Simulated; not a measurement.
According to PBE in a plane-wave PAW code, Co2Si in the orthorhombic phase (Pnma; Co on 4c, Co on 4c, Si on 4c) relaxes to a = 4.881 Å, b = 3.712 Å, c = 7.040 Å. Its formation energy from the elements is -0.44 eV/atom, with no fitted shifts.

Electronic character: metallic (no gap). The magnetic state found is ferromagnetic. The net moment is 0.19 μB per atom.

Measured, for comparison: ΔH_f (eV/atom) -0.39 [room temperature; 298 K; as given in Amanda Wang, Ryan Kingsbury, Matthew McDermott et al., Scientific Reports (2021), doi:10.1038/s41598-021-94550-5] against -0.44. The calculation is for a static lattice.

Symmetry was held in the PBE relaxation. Spin order of the final state: ferromagnetic, the only order run, not a proven ground state. The references are the lowest solids computed at this level, not always the standard phases.

Potentials: the earlier of the program's two PAW sets.
